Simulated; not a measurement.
## HfSi: computed property card

HfSi:
```yaml
crystal:
  lattice:
    - [6.82198, 0.00000, 0.00000]
    - [0.00000, 3.75881, 0.00000]
    - [0.00000, 0.00000, 5.20236]
  atoms:
    - { symbol: Si, position: [0.04317, 0.25000, 0.64021] }
    - { symbol: Si, position: [0.45683, 0.75000, 0.14021] }
    - { symbol: Si, position: [0.54317, 0.25000, 0.85979] }
    - { symbol: Si, position: [0.95683, 0.75000, 0.35979] }
    - { symbol: Hf, position: [0.17550, 0.25000, 0.12640] }
    - { symbol: Hf, position: [0.32450, 0.75000, 0.62640] }
    - { symbol: Hf, position: [0.67550, 0.25000, 0.37360] }
    - { symbol: Hf, position: [0.82450, 0.75000, 0.87360] }
```

Space group Pnma (No. 62); conventional cell a = 6.822 Å, b = 3.759 Å, c = 5.202 Å, α = 90.00°, β = 90.00°, γ = 90.00°.

Method: DFT-PBEsol with PAW potentials. Geometry: relaxed at this level of theory. Other levels are named where they apply.

**Cell and energy**

```json
{
  "volume_per_atom": "16.68 Å³",
  "density": "10.29 g/cm³",
  "Formation energy from the elements (no fitted shifts)": "-0.90 eV/atom"
}
```

**Electronic structure**

```json
{
 "electronic_character": "metallic (no gap)",
 "Density of states at the Fermi level": "0.17 states/eV per atom (mean over ±0.08 eV)",
 "Gap with spin–orbit coupling": "none (metallic)"
}
```

**Mechanics**

```json
{
  "Bulk modulus (Birch–Murnaghan fit)": "159 GPa",
  "Pressure derivative B′": "4.1"
}
```

**Phonons**

```json
{
  "highest_zone_centre_frequency": "410 cm⁻¹",
  "zone_centre_stability": "no imaginary mode at Γ"
}
```

Measured values beside these (the calculation is for a static lattice, so differences also hold thermal and zero-point effects unless the basis says static lattice):

```tsv
quantity	measured	PBEsol	basis and source
ΔH_f (eV/atom)	-0.73	-0.90	room temperature; 298 K; as given in Amanda Wang, Ryan Kingsbury, Matthew McDermott et al., Scientific Reports (2021), doi:10.1038/s41598-021-94550-5
```

The workflow started from an entry of the Crystallography Open Database (COD). Whether it is the stable phase at ambient conditions was not checked. The PBEsol relaxation kept the symmetry of its start. The run is not spin-polarised. As this level gives no gap, phonon frequencies hold no LO–TO term and depend on the k-mesh and smearing (Fermi–Dirac, 0.1 eV here). The references are the lowest solids computed at this level, not always the standard phases. Spin–orbit coupling is left out wherever it is not named.

Potentials: the later of the program's two PAW sets.
